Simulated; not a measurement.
# RuS₂, first-principles data

RuS$_{2}$:
```yaml
crystal:
  lattice:
    - [5.58036, 0.00000, 0.00000]
    - [0.00000, 5.58036, 0.00000]
    - [0.00000, 0.00000, 5.58036]
  atoms:
    - { symbol: Ru, position: [0.00000, 0.00000, 0.00000] }
    - { symbol: Ru, position: [0.50000, 0.00000, 0.50000] }
    - { symbol: Ru, position: [0.50000, 0.50000, 0.00000] }
    - { symbol: Ru, position: [0.00000, 0.50000, 0.50000] }
    - { symbol: S, position: [0.38630, 0.38630, 0.38630] }
    - { symbol: S, position: [0.11370, 0.61370, 0.88630] }
    - { symbol: S, position: [0.88630, 0.11370, 0.61370] }
    - { symbol: S, position: [0.61370, 0.88630, 0.11370] }
    - { symbol: S, position: [0.61370, 0.61370, 0.61370] }
    - { symbol: S, position: [0.88630, 0.38630, 0.11370] }
    - { symbol: S, position: [0.11370, 0.88630, 0.38630] }
    - { symbol: S, position: [0.38630, 0.11370, 0.88630] }
```

Space group Pa-3 (No. 205); conventional cell a = 5.5804 Å, b = 5.5804 Å, c = 5.5804 Å, α = 90.00°, β = 90.00°, γ = 90.00°.

Method: DFT-PBEsol with PAW potentials. Geometry: relaxed at this level of theory. Other levels are named where they apply.

Cell and energy:

```yaml
volume_per_atom: 14.48 Å³
density: 6.31 g/cm³
Formation energy from the elements (no fitted shifts): -0.71 eV/atom
```

Electronic structure:

```yaml
band_gap: 0.48 eV (indirect)
valence_band_maximum: on the Γ–X line, 89 % of the way from Γ
conduction_band_minimum: at Γ
smallest_direct_gap_on_the_standard_path: 0.75 eV
electron_effective_mass: 0.34 mₑ (isotropic)
Electron effective mass with spin–orbit coupling: 0.33 mₑ (isotropic)
hole_effective_mass: 0.55, 0.89, 2.5 mₑ (principal values)
Hole effective mass with spin–orbit coupling: 0.57, 0.94, 2.6 mₑ (principal values)
HSE06 gap on the PBEsol cell: 1.51 eV
Gap with spin–orbit coupling: 0.47 eV
```

Mechanics:

```yaml
Bulk modulus (Birch–Murnaghan fit): 197 GPa
Pressure derivative B′: 4.8
Elastic constants (relaxed ions, GPa): C11 = 449, C12 = 72.0, C44 = 105
mechanical_stability: stable (all eigenvalues of C positive)
hill_bulk_and_shear_moduli: 198 and 133 GPa
Young's modulus: 325 GPa
Poisson's ratio: 0.23
debye_temperature_from_the_elastic_constants: 620 K
```

Dielectric response:

```yaml
Electronic dielectric constant ε∞ (DFPT): 16.6
Born charges (a third of the trace): Ru -4.50, S +2.25 e
```

Measured values beside these (the calculation is for a static lattice, so differences also hold thermal and zero-point effects unless the basis says static lattice):

| quantity | measured | PBEsol | basis and source |
|---|---|---|---|
| ΔH_f (eV/atom) | -0.71 | -0.71 | room temperature; 298 K; as given in Amanda Wang, Ryan Kingsbury, Matthew McDermott et al., Scientific Reports (2021), doi:10.1038/s41598-021-94550-5 |

Symmetry was held in the PBEsol relaxation. The run is not spin-polarised. The references are the lowest solids computed at this level, not always the standard phases. Scalar-relativistic: spin–orbit coupling is off unless named, which matters more the heavier the elements.

Potentials: the later of the program's two PAW sets.
